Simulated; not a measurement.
# HO+ (singlet): the correlation ladder at distance O1–H2 = 1.133 Å, cc-pVTZ, part 2 of 2

Gaussian basis; cc-pVTZ, core rule «outside noble gas», up to 1 orbitals frozen.

### Step 9. CASSCF and MRCISD+Q, 2 electrons in 2 orbitals

Input file in.yaml:

```yaml
crystal:
  periodic: [false, false, false]
  atoms:
    - {symbol: O, position_ang: [0.000000, 0.000000, 0.000000]}
    - {symbol: H, position_ang: [0.000000, 0.000000, 1.133000]}
basis:
  gaussian: {orbitals: cc-pVTZ}
total_charge: 1
correlation: {method: fic_mrcisd_q, electrons: outside_noble_gas, active_space: {window: {electrons: 2, orbitals: 2}}}
```

Started as:

```
$ dft run in.yaml --threads 1 --pin off --events-out ev --progress --plain --max-ram 2393MiB
```

Standard output (excerpt; [...] marks lines left out):

```text
Functional definition: HF
  name "HF"
  cite "Fock, Z. Phys. 61, 126 (1930) doi:10.1007/BF01340294"
  parent pbe
[...]
257 factors; integrals over basis functions are off by at most 1.3e-3 eV
[...]
mean field -2036.96579784 eV, -74.8571123657 hartree, gradient 2.1e-6 eV, S^2 0.000000; 2 other end points of the search recorded, 0 dependent functions left out; unrestricted orbitals would lower it
reference -2036.96579784 eV, -74.8571123657 hartree; 4, 4 occupied and 40, 40 virtual orbitals, 257 factors
state -2038.16607137 eV, -74.9012216044 hartree
contracted CI cycle   1: correlation 0.00000000 eV, 0.0000000000 hartree, residual 2.78e1 eV
contracted CI cycle   2: correlation -4.61342970 eV, -0.1695404144 hartree, residual 3.38e0 eV
contracted CI cycle   3: correlation -4.70049036 eV, -0.1727398345 hartree, residual 7.58e-1 eV
contracted CI cycle   4: correlation -4.70565223 eV, -0.1729295298 hartree, residual 1.89e-1 eV
contracted CI cycle   5: correlation -4.70594419 eV, -0.1729402590 hartree, residual 4.84e-2 eV
contracted CI cycle   6: correlation -4.70596305 eV, -0.1729409523 hartree, residual 1.08e-2 eV
contracted CI cycle   7: correlation -4.70596399 eV, -0.1729409866 hartree, residual 2.47e-3 eV
contracted CI cycle   8: correlation -4.70596404 eV, -0.1729409887 hartree, residual 6.52e-4 eV
state -2038.16607137 eV, -74.9012216044 hartree; corrected -2043.06828299 eV, -75.0813745583 hartree
Total energy: -2043.06828299 eV, -75.0813745583 hartree
```

Run time: 0.64 s. Hardware: 1 thread of Intel Xeon at 2.50GHz, shared host.

From the report: 2 determinants; active occupations 1.00, 1.00.

### Step 10. CASSCF and NEVPT2, 2 electrons in 2 orbitals

Changes to in.yaml since step 9:

```diff
@@ -8,2 +8,2 @@
 total_charge: 1
-correlation: {method: fic_mrcisd_q, electrons: outside_noble_gas, active_space: {window: {electrons: 2, orbitals: 2}}}
+correlation: {method: sc_nevpt2, electrons: outside_noble_gas, active_space: {window: {electrons: 2, orbitals: 2}}}
```

The command is unchanged.

Standard output:

```text
Functional definition: HF
  name "HF"
  cite "Fock, Z. Phys. 61, 126 (1930) doi:10.1007/BF01340294"
  parent pbe
  exchange = exact_x
  correlation = 0
257 factors; integrals over basis functions are off by at most 1.3e-3 eV
mean field evaluation 1: about -2036.2509 eV, gradient 2.1e1 eV
mean field evaluation 2: about -2036.2514 eV, gradient 2.1e1 eV
mean field evaluation 4: about -2036.9636 eV, gradient 7.9e-1 eV
mean field evaluation 8: about -2036.9658 eV, gradient 3.6e-4 eV
mean field evaluation 16: about -2036.9658 eV, gradient 4.0e-5 eV
mean field -2036.96579784 eV, -74.8571123657 hartree, gradient 2.1e-6 eV, S^2 0.000000; 2 other end points of the search recorded, 0 dependent functions left out; unrestricted orbitals would lower it
reference -2036.96579784 eV, -74.8571123657 hartree; 4, 4 occupied and 40, 40 virtual orbitals, 257 factors
state -2038.16607137 eV, -74.9012216044 hartree
state -2038.16607137 eV, -74.9012216044 hartree; corrected -2042.56747986 eV, -75.0629703827 hartree
Total energy: -2042.56747986 eV, -75.0629703827 hartree
```

Wall time 0.67 s (1 thread of Intel Xeon at 2.50GHz, shared host).

From the report: 2 determinants; active occupations 1.00, 1.00.

### Step 11. CASSCF and MRCISD+Q, 6 electrons in 5 orbitals

Input file in.yaml:

```yaml
crystal:
  periodic: [false, false, false]
  atoms:
    - {symbol: O, position_ang: [0.000000, 0.000000, 0.000000]}
    - {symbol: H, position_ang: [0.000000, 0.000000, 1.133000]}
basis:
  gaussian: {orbitals: cc-pVTZ}
total_charge: 1
correlation: {method: fic_mrcisd_q, electrons: outside_noble_gas, active_space: {window: {electrons: 6, orbitals: 5}, shells: [{species: H, l: s, shell: 1}, {species: O, l: s, shell: 2}, {species: O, l: p, shell: 2}]}}
```

Launched as before.

Standard output (excerpt; [...] marks lines left out):

```text
Functional definition: HF
  name "HF"
  cite "Fock, Z. Phys. 61, 126 (1930) doi:10.1007/BF01340294"
  parent pbe
[...]
500 factors; integrals over basis functions are off by at most 2.2e-7 eV
[...]
mean field -2036.96579671 eV, -74.8571123242 hartree, gradient 2.2e-6 eV, S^2 0.000000; 2 other end points of the search recorded, 0 dependent functions left out; unrestricted orbitals would lower it
reference -2036.96579671 eV, -74.8571123242 hartree; 4, 4 occupied and 40, 40 virtual orbitals, 500 factors
state -2038.85167250 eV, -74.9264169811 hartree
contracted CI cycle   1: correlation 0.00000000 eV, 0.0000000000 hartree, residual 2.65e1 eV
contracted CI cycle   2: correlation -3.97003259 eV, -0.1458960067 hartree, residual 4.10e0 eV
contracted CI cycle   3: correlation -4.07340568 eV, -0.1496948977 hartree, residual 7.93e-1 eV
contracted CI cycle   4: correlation -4.07755429 eV, -0.1498473562 hartree, residual 1.66e-1 eV
contracted CI cycle   5: correlation -4.07775454 eV, -0.1498547153 hartree, residual 3.52e-2 eV
contracted CI cycle   6: correlation -4.07776298 eV, -0.1498550256 hartree, residual 6.32e-3 eV
contracted CI cycle   7: correlation -4.07776324 eV, -0.1498550350 hartree, residual 1.17e-3 eV
state -2038.85167250 eV, -74.9264169811 hartree; corrected -2043.06309470 eV, -75.0811838924 hartree
Total energy: -2043.06309470 eV, -75.0811838924 hartree
Checks for a lower state left out: starts, orbital_swaps
```

Wall time 1.6 s (1 thread of Intel Xeon at 2.50GHz, shared host).

From the report: 28 determinants; active occupations 2.00, 1.97, 1.00, 1.00, 0.03.

### Step 12. CASSCF and NEVPT4(SD), 6 electrons in 5 orbitals

Input file in.yaml:

```yaml
crystal:
  periodic: [false, false, false]
  atoms:
    - {symbol: O, position_ang: [0.000000, 0.000000, 0.000000]}
    - {symbol: H, position_ang: [0.000000, 0.000000, 1.133000]}
basis:
  gaussian: {orbitals: cc-pVTZ}
total_charge: 1
correlation: {method: fic_nevpt4_sd, electrons: outside_noble_gas, active_space: {window: {electrons: 6, orbitals: 5}, shells: [{species: H, l: s, shell: 1}, {species: O, l: s, shell: 2}, {species: O, l: p, shell: 2}]}}
```

Launched as before.

Standard output:

```text
Functional definition: HF
  name "HF"
  cite "Fock, Z. Phys. 61, 126 (1930) doi:10.1007/BF01340294"
  parent pbe
  exchange = exact_x
  correlation = 0
500 factors; integrals over basis functions are off by at most 2.2e-7 eV
mean field evaluation 1: about -2036.2509 eV, gradient 2.1e1 eV
mean field evaluation 2: about -2036.2514 eV, gradient 2.1e1 eV
mean field evaluation 4: about -2036.9635 eV, gradient 7.9e-1 eV
mean field evaluation 8: about -2036.9658 eV, gradient 3.6e-4 eV
mean field evaluation 16: about -2036.9658 eV, gradient 3.9e-5 eV
mean field -2036.96579671 eV, -74.8571123242 hartree, gradient 2.2e-6 eV, S^2 0.000000; 2 other end points of the search recorded, 0 dependent functions left out; unrestricted orbitals would lower it
reference -2036.96579671 eV, -74.8571123242 hartree; 4, 4 occupied and 40, 40 virtual orbitals, 500 factors
state -2038.85167250 eV, -74.9264169811 hartree
state -2038.85167250 eV, -74.9264169811 hartree; corrected -2043.02617304 eV, -75.0798270464 hartree
Total energy: -2043.02617304 eV, -75.0798270464 hartree
Checks for a lower state left out: starts, orbital_swaps
```

It took 0.97 s on 1 thread of Intel Xeon at 2.50GHz, shared host.

From the report: 28 determinants; active occupations 2.00, 1.97, 1.00, 1.00, 0.03.

### Step 13. CASSCF and NEVPT2, 6 electrons in 5 orbitals

Input file in.yaml:

```yaml
crystal:
  periodic: [false, false, false]
  atoms:
    - {symbol: O, position_ang: [0.000000, 0.000000, 0.000000]}
    - {symbol: H, position_ang: [0.000000, 0.000000, 1.133000]}
basis:
  gaussian: {orbitals: cc-pVTZ}
total_charge: 1
correlation: {method: sc_nevpt2, electrons: outside_noble_gas, active_space: {window: {electrons: 6, orbitals: 5}, shells: [{species: H, l: s, shell: 1}, {species: O, l: s, shell: 2}, {species: O, l: p, shell: 2}]}}
```

Same command.

Standard output:

```text
Functional definition: HF
  name "HF"
  cite "Fock, Z. Phys. 61, 126 (1930) doi:10.1007/BF01340294"
  parent pbe
  exchange = exact_x
  correlation = 0
500 factors; integrals over basis functions are off by at most 2.2e-7 eV
mean field evaluation 1: about -2036.2509 eV, gradient 2.1e1 eV
mean field evaluation 2: about -2036.2514 eV, gradient 2.1e1 eV
mean field evaluation 4: about -2036.9635 eV, gradient 7.9e-1 eV
mean field evaluation 8: about -2036.9658 eV, gradient 3.6e-4 eV
mean field evaluation 16: about -2036.9658 eV, gradient 3.9e-5 eV
mean field -2036.96579671 eV, -74.8571123242 hartree, gradient 2.2e-6 eV, S^2 0.000000; 2 other end points of the search recorded, 0 dependent functions left out; unrestricted orbitals would lower it
reference -2036.96579671 eV, -74.8571123242 hartree; 4, 4 occupied and 40, 40 virtual orbitals, 500 factors
state -2038.85167250 eV, -74.9264169811 hartree
state -2038.85167250 eV, -74.9264169811 hartree; corrected -2042.47196888 eV, -75.0594604190 hartree
Total energy: -2042.47196888 eV, -75.0594604190 hartree
Checks for a lower state left out: starts, orbital_swaps
```

Run time: 0.61 s. Hardware: 1 thread of Intel Xeon at 2.50GHz, shared host.

From the report: 28 determinants; active occupations 2.00, 1.97, 1.00, 1.00, 0.03.

### Step 14. How many determinants matter

Natural occupations of the CASSCF valence state about the gap (report; correlated orbitals 1 to 5): 2.000, 1.973, 1.000, 1.000, 0.027. The count of effectively unpaired electrons, Σ n²(2 − n)², is 2.01; a single determinant of this spin has 0.

### Step 15. The ladder

No level here is safe as a reference; RCCSDT(Q) serves as a yardstick only. Rows without a time come out of other runs: HF, MP2 and CCSD of CCSD(T), CCSDT of CCSDT(Q), CASSCF and MRCISD of the multireference runs.

Differences are taken before rounding.

```
            method  energy from the lowest RHF (meV)  from RCCSDT(Q) (meV)    time
               RHF                               0.0               +6119.5        
               UHF                           -2635.9               +3483.6        
              RMP2                           -4602.2               +1517.3        
              UMP2                           -6625.5                -506.1        
              CISD                           -5246.2                +873.3   1.2 s
             RCCSD                           -5510.9                +608.5        
             UCCSD                           -7520.9               -1401.4        
          RCCSD(T)                           -5804.6                +314.9   1.1 s
          UCCSD(T)                           -7880.6               -1761.1   4.3 s
           BCCD(T)                           -5803.9                +315.6   1.4 s
            RCCSDT                           -6089.2                 +30.2        
            UCCSDT                           -8320.6               -2201.1        
         RCCSDT(Q)                           -6119.5                     0   9.5 s
         UCCSDT(Q)                           -8374.8               -2255.3    79 s
       CASSCF pair                           -1200.3               +4919.2        
       NEVPT2 pair                           -5601.7                +517.8  0.67 s
       MRCISD pair                           -5906.2                +213.2        
     MRCISD+Q pair                           -6102.5                 +17.0  0.64 s
    CASSCF valence                           -1885.9               +4233.6        
    NEVPT2 valence                           -5506.2                +613.3  0.61 s
NEVPT4(SD) valence                           -6060.4                 +59.1  0.97 s
    MRCISD valence                           -5963.6                +155.8        
  MRCISD+Q valence                           -6097.3                 +22.2   1.6 s
```

Among the levels timed on like hardware and quicker than the yardstick, those that no quicker one beats, quickest first: NEVPT2 valence (0.61 s, +613.3 meV); MRCISD+Q pair (0.64 s, +17.0 meV).

The program flags UCCSD(T), RCCSDT(Q), UCCSDT(Q) as in doubt (see the logs), so the zero of the table is itself unsure.

### Step 16. Summary of results

What follows sums up all 2 parts.

```
                      quantity        value
RCCSDT(Q) below the RHF energy   -6.1195 eV
           RMP2 from RCCSDT(Q)  +1517.3 meV
           UMP2 from RCCSDT(Q)   -506.1 meV
          RCCSD from RCCSDT(Q)   +608.5 meV
       RCCSD(T) from RCCSDT(Q)   +314.9 meV
       UCCSD(T) from RCCSDT(Q)  -1761.1 meV
      UCCSDT(Q) from RCCSDT(Q)  -2255.3 meV
    NEVPT2 pair from RCCSDT(Q)   +517.8 meV
  MRCISD+Q pair from RCCSDT(Q)    +17.0 meV
 NEVPT2 valence from RCCSDT(Q)   +613.3 meV
                 T1 diagnostic        0.008
effectively unpaired electrons         2.01
```

What this shows: RCCSD(T) misses by +314.9 meV, 5.1 % of the correlation energy. CCSD(T) misses by +314.9 meV on the restricted determinant and by -1761.1 meV on the unrestricted one; the two need not hold the same state or core. With 2.0 effectively unpaired electrons against 0 the state is strongly multireference. Warnings: restricted reference is unstable; spin contamination.
